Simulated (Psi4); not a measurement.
# SF4 (sulfur tetrafluoride): B3LYP/6-31G(d) (spherical functions), part 2 of 2

Psi4 1.11. Earlier steps stand in the parts before.

## (3) The doublet cation: a single-point energy at UB3LYP/6-31G(d) (spherical functions)

Contents of f4s.in:

```
memory 1600 mb

molecule m {
  1 2
  F     -0.561200    -0.228000     1.172800
  S      0.064000    -0.357400    -0.243000
  F      1.536700    -0.462000     0.491400
  F     -1.440100    -0.077300    -0.858200
  F      0.400600     1.124600    -0.563100
  symmetry c1
  no_reorient
  no_com
}

set basis 6-31G*
set reference uks
set puream true
set e_convergence 1e-09
set d_convergence 1e-08
set scf_type pk
set dft_radial_points 99
set dft_spherical_points 590
set maxiter 100

e = energy("b3lyp")
```

On the command line:

```console
$ psi4 -n 1 f4s.in f4s.out
```

f4s.out:

```text
Psi4 1.11 release

   => Loading Basis Set <=

    Name: 6-31G*
    Role: ORBITAL
    Keyword: BASIS

         ---------------------------------------------------------
                                   SCF
                              UKS Reference
                        1 Threads,   1525 MiB Core
         ---------------------------------------------------------

  ==> Geometry <==

    Molecular point group: c1
    Full point group: C1

    Geometry (in Angstrom), charge = 1, multiplicity = 2:

       Center              X                  Y                   Z               Mass
    ------------   -----------------  -----------------  -----------------  -----------------
         F           -0.561200000000    -0.228000000000     1.172800000000    18.998403162730
         S            0.064000000000    -0.357400000000    -0.243000000000    31.972071174400
         F            1.536700000000    -0.462000000000     0.491400000000    18.998403162730
         F           -1.440100000000    -0.077300000000    -0.858200000000    18.998403162730
         F            0.400600000000     1.124600000000    -0.563100000000    18.998403162730

  Running in c1 symmetry.

  Rotational constants: A =      0.22055  B =      0.13537  C =      0.10691 [cm^-1]
  Rotational constants: A =   6611.82887  B =   4058.34629  C =   3205.20899 [MHz]
  Nuclear repulsion =  298.719038940446751

  Charge       = 1
  Multiplicity = 2
  Electrons    = 51
  Nalpha       = 26
  Nbeta        = 25

  ==> Algorithm <==

  SCF Algorithm Type is PK.
  DIIS enabled.
  MOM disabled.
  Fractional occupation disabled.
  Guess Type is SAD.
  Energy threshold   = 1.00e-09
  Density threshold  = 1.00e-08
  Integral threshold = 1.00e-12

  ==> Primary Basis <==

  Basis Set: 6-31G*
    Blend: 6-31G*
    Number of shells: 32
    Number of basis functions: 74
    Number of Cartesian functions: 79
    Spherical Harmonics?: true
    Max angular momentum: 2

  ==> DFT Potential <==

   => LibXC <=

    Version 7.1.2

   => Composite Functional: B3LYP <=

    B3LYP Hyb-GGA Exchange-Correlation Functional

    Deriv               =              1
    GGA                 =           TRUE
    Meta                =          FALSE

    Exchange Hybrid     =           TRUE
    MP2 Hybrid          =          FALSE

   => Exchange Functionals <=

    0.0800   Slater exchange
    0.7200         Becke 88

   => Exact (HF) Exchange <=

    0.2000               HF

   => Correlation Functionals <=

    0.1900   Vosko, Wilk & Nusair (VWN5_RPA)
    0.8100   Lee, Yang & Parr

   => LibXC Density Thresholds  <==

    XC_HYB_GGA_XC_B3LYP:  1.00E-15

   => Molecular Quadrature <=

    Radial Scheme          =       TREUTLER
    Pruning Scheme         =           NONE
    Nuclear Scheme         =       TREUTLER

    Blocking Scheme        =         OCTREE
    BS radius alpha        =              1
    Pruning alpha          =              1
    Radial Points          =             99
    Spherical Points       =            590
    Total Points           =         279500
    Total Blocks           =           2097
    Max Points             =            256
    Max Functions          =             72
    Weights Tolerance      =       1.00E-15

  ==> Integral Setup <==

  Using in-core PK algorithm.
   Calculation information:
      Number of atoms:                   5
      Number of AO shells:              32
      Number of primitives:             87
      Number of atomic orbitals:        79
      Number of basis functions:        74

      Integral cutoff                 1.00e-12
      Number of threads:                 1

  Performing in-core PK
  Using 7703400 doubles for integral storage.
  We computed 126692 shell quartets total.
  Whereas there are 139656 unique shell quartets.

  ==> DiskJK: Disk-Based J/K Matrices <==

    J tasked:                  Yes
    K tasked:                  Yes
    wK tasked:                  No
    Memory [MiB]:              635
    Schwarz Cutoff:          1E-12

  Cached 100.0% of DFT collocation blocks in 0.497 [GiB].

  Minimum eigenvalue in the overlap matrix is 2.7652618989E-02.
  Reciprocal condition number of the overlap matrix is 8.0699970147E-03.
    Using symmetric orthogonalization.

  ==> Pre-Iterations <==

  SCF Guess: Superposition of Atomic Densities via on-the-fly atomic UHF (no occupation information).

   -------------------------
    Irrep   Nso     Nmo
   -------------------------
     A         74      74
   -------------------------
    Total      74      74
   -------------------------

  ==> Iterations <==

                        Total Energy        Delta E     RMS |[F,P]|

   @UKS iter SAD:  -797.43014735676354   -7.97430e+02   0.00000e+00
   @UKS iter   1:  -796.79799406683219    6.32153e-01   9.33521e-03 ADIIS/DIIS
   @UKS iter   2:  -796.24453411425202    5.53460e-01   1.94602e-02 ADIIS/DIIS
   @UKS iter   3:  -796.99479636771548   -7.50262e-01   1.70741e-03 ADIIS/DIIS
   @UKS iter   4:  -796.99709228055121   -2.29591e-03   1.46271e-03 ADIIS/DIIS
   @UKS iter   5:  -797.00097889010408   -3.88661e-03   1.52906e-04 ADIIS/DIIS
   @UKS iter   6:  -797.00105342210543   -7.45320e-05   6.11932e-05 DIIS
   @UKS iter   7:  -797.00107274742732   -1.93253e-05   9.32099e-06 DIIS
   @UKS iter   8:  -797.00107317776121   -4.30334e-07   9.92350e-06 DIIS
   @UKS iter   9:  -797.00107334809081   -1.70330e-07   5.36164e-06 DIIS
   @UKS iter  10:  -797.00107341742546   -6.93346e-08   7.62282e-07 DIIS
   @UKS iter  11:  -797.00107341954106   -2.11560e-09   1.19029e-07 DIIS
   @UKS iter  12:  -797.00107341963474   -9.36780e-11   5.15861e-08 DIIS
   @UKS iter  13:  -797.00107341964167   -6.93490e-12   5.76224e-08 DIIS
   @UKS iter  14:  -797.00107341964849   -6.82121e-12   8.80489e-09 DIIS
  Energy and wave function converged.

  ==> Post-Iterations <==

   Electrons on quadrature grid:
      Nalpha   =   25.9999982290 ; deviation = -1.771e-06
      Nbeta    =   24.9999982086 ; deviation = -1.791e-06
      Ntotal   =   50.9999964376 ; deviation = -3.562e-06

   @Spin Contamination Metric:   8.068660724E-03
   @S^2 Expected:                7.500000000E-01
   @S^2 Observed:                7.580686607E-01
   @S   Expected:                5.000000000E-01
   @S   Observed:                5.000000000E-01

    Orbital Energies [Eh]
    ---------------------

    Alpha Occupied:

       1A    -89.530148     2A    -25.056816     3A    -25.056735
       4A    -25.054536     5A    -25.054496     6A     -8.556148
       7A     -6.520993     8A     -6.519280     9A     -6.519123
      10A     -1.639589    11A     -1.553774    12A     -1.541399
      13A     -1.511099    14A     -1.098256    15A     -0.923580
      16A     -0.907257    17A     -0.894622    18A     -0.806775
      19A     -0.798830    20A     -0.791830    21A     -0.752894
      22A     -0.746706    23A     -0.735422    24A     -0.713566
      25A     -0.706344    26A     -0.690746

    Alpha Virtual:

      27A     -0.374858    28A     -0.264835    29A     -0.248981
      30A     -0.013355    31A      0.042848    32A      0.053295
      33A      0.058202    34A      0.232113    35A      0.255044
      36A      0.261178    37A      0.557831    38A      0.569689
      39A      0.816044    40A      0.843745    41A      0.885222
      42A      0.892764    43A      0.902447    44A      0.945945
      45A      0.953118    46A      0.957547    47A      1.018531
      48A      1.070800    49A      1.107821    50A      1.165383
      51A      1.284305    52A      1.284406    53A      1.444409
      54A      1.446082    55A      1.448225    56A      1.464341
      57A      1.526281    58A      1.530798    59A      1.548523
      60A      1.562567    61A      1.564006    62A      1.615292
      63A      1.703973    64A      1.705508    65A      1.705941
      66A      1.735547    67A      1.752393    68A      1.776519
      69A      1.791870    70A      1.933982    71A      2.105484
      72A      2.223302    73A      2.536993    74A      2.577293

    Beta Occupied:

       1A    -89.527468     2A    -25.055800     3A    -25.055719
       4A    -25.043348     5A    -25.043307     6A     -8.552936
       7A     -6.518795     8A     -6.518354     9A     -6.512344
      10A     -1.632066    11A     -1.551280    12A     -1.514603
      13A     -1.489646    14A     -1.077123    15A     -0.902100
      16A     -0.900652    17A     -0.871261    18A     -0.802540
      19A     -0.773546    20A     -0.758757    21A     -0.749342
      22A     -0.733375    23A     -0.725543    24A     -0.703559
      25A     -0.699648

    Beta Virtual:

      26A     -0.563653    27A     -0.352626    28A     -0.258334
      29A     -0.219837    30A     -0.004292    31A      0.043776
      32A      0.056156    33A      0.061944    34A      0.233398
      35A      0.267995    36A      0.287749    37A      0.577640
      38A      0.581344    39A      0.819320    40A      0.849853
      41A      0.887155    42A      0.896564    43A      0.909009
      44A      0.961900    45A      0.971031    46A      0.983074
      47A      1.030455    48A      1.073956    49A      1.110581
      50A      1.169252    51A      1.286226    52A      1.293363
      53A      1.450470    54A      1.451782    55A      1.457661
      56A      1.471269    57A      1.529138    58A      1.536457
      59A      1.559275    60A      1.566211    61A      1.567657
      62A      1.629382    63A      1.712967    64A      1.717187
      65A      1.721518    66A      1.737675    67A      1.757677
      68A      1.778207    69A      1.797240    70A      1.939260
      71A      2.119247    72A      2.228867    73A      2.540273
      74A      2.586470

    Final Occupation by Irrep:
              A
    DOCC [    25 ]
    SOCC [     1 ]
    NA   [    26 ]
    NB   [    25 ]

  @UKS Final Energy:  -797.00107341964849

   => Energetics <=

    Nuclear Repulsion Energy =            298.7190389404467510
    One-Electron Energy =               -1684.3027422132981883
    Two-Electron Energy =                 642.7957152512257153
    DFT Exchange-Correlation Energy =     -54.2130853980228764
    Empirical Dispersion Energy =           0.0000000000000000
    VV10 Nonlocal Energy =                  0.0000000000000000
    Total Energy =                       -797.0010734196484918

  UHF NO Occupations:
  HONO-2 :   24  A 1.9991534
  HONO-1 :   25  A 1.9969960
  HONO-0 :   26  A 1.0000000
  LUNO+0 :   27  A 0.0030040
  LUNO+1 :   28  A 0.0008466
  LUNO+2 :   29  A 0.0000383
  LUNO+3 :   30  A 0.0000375

Computation Completed

Properties will be evaluated at   0.000000,   0.000000,   0.000000 [a0]

Properties computed using the SCF density matrix

 Multipole Moments:

 ------------------------------------------------------------------------------------
     Multipole            Electronic (a.u.)      Nuclear  (a.u.)        Total (a.u.)
 ------------------------------------------------------------------------------------

 L = 1.  Multiply by 2.5417464519 to convert [e a0] to [Debye]
 Dipole X            :         -0.7174914            0.8465973            0.1291059
 Dipole Y            :          4.0084840           -4.7294176           -0.7209336
 Dipole Z            :          2.7259830           -3.2161249           -0.4901419
 Magnitude           :                                                    0.8812790

 ------------------------------------------------------------------------------------

	total time  =         64 seconds =       1.07 minutes

    Psi4 run time: 0:01:04.21
```

Wall time 69 s (1 thread of AMD EPYC, shared host); peak memory 0.78 GiB.

## (4) Results

The summary covers parts 1 to 2.

Level: B3LYP/6-31G* (spherical functions).

| quantity | value |
| --- | --- |
| singlet SF4: total energy | -797.45000 Eh |
| singlet SF4: dipole moment | 0.65 D |
| singlet SF4: HOMO energy | -9.07 eV |
| singlet SF4: LUMO energy | -1.67 eV |
| singlet SF4: HOMO–LUMO gap | 7.40 eV |
| singlet SF4: largest force on an atom | 2.085 eV/Å |
| doublet cation: total energy | -797.00107 Eh |
| doublet cation: HOMO energy (highest over α and β) | -18.80 eV |
| doublet cation: LUMO energy (lowest over α and β) | -15.34 eV |
| doublet cation: ⟨S²⟩ | 0.758 |
| vertical ionisation energy (to the doublet cation) | 12.216 eV |

What this shows: Removing an electron at fixed nuclei costs 12.22 eV (1179 kJ/mol). The largest force (singlet SF4) is 2.09 eV/Å: the shape isn't a stationary point for this species at this level. −ε(HOMO) before ionisation, 9.07 eV, is 3.14 eV below this ionisation energy. At B3LYP/6-31G*: Experiment gives 0.63 D for the dipole moment (NIST CCCBDB), so the computed value is 0.02 D (2.5 %) too high.
